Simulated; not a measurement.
**How well does each level of theory give the band gap of cubic perovskite BaSnO3?**

Reference value: 2.95 eV (measured, temperature not stated, not corrected to a static lattice, indirect, from the absorption edge of a single crystal; as tabulated in Kim et al. (2012), arXiv:1207.0764).

```tsv
level (code)	value (eV)
LDA+SOC	0.83 (indirect)
PBE+SOC	1.01 (indirect)
PBEsol+SOC	0.91 (indirect)
r²SCAN+SOC	1.71 (indirect)
HSE06+SOC	[?]
```

Q: Fill in the missing entries.

A: 
- HSE06+SOC, value (eV): 2.66 (indirect)

Differences against the reference: LDA+SOC -2.12 eV, PBE+SOC -1.94 eV, PBEsol+SOC -2.04 eV, r²SCAN+SOC -1.24 eV, HSE06+SOC -0.29 eV.

Of the ranked levels HSE06+SOC (-0.29 eV) comes nearest. Farthest off among them: LDA+SOC (-2.12 eV). Of the ranked levels only HSE06+SOC lands within 0.5 eV. All 5 levels lie below the reference.

Semilocal Kohn–Sham gaps run low as a rule, and all computed gaps are for a static lattice, while measured ones hold electron–phonon shifts unless said otherwise.  Values are at the measured cell. Cutoffs and k meshes differ between the levels. The program's density-functional and Hartree–Fock values are scalar-relativistic unless marked +SOC, with PAW data made under PBE.

Differences are worked out from the printed values.
